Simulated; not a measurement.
Task: C (diamond, Fd-3m) is relaxed with PBE+D3(BJ) in a plane-wave PAW code. What lattice parameters of the conventional cell result?

Result: a = 3.557 Å.

Task: Is it a metal or does it have a gap at this level?

Result: A gap of 4.15 eV, indirect.

Measured, for comparison: gap (eV) 5.48 [0 K or low temperature; as given in arXiv:1206.3780] against 4.15; a (Å) 3.553 [static lattice; 0 K; as given in Daniel Mejia-Rodriguez, S. B. Trickey, Physical review. B. (2018), arXiv:1807.09216] against 3.557. The calculation is for a static lattice.

Symmetry was held in the PBE+D3(BJ) relaxation.

Potentials: the later of the program's two PAW sets.
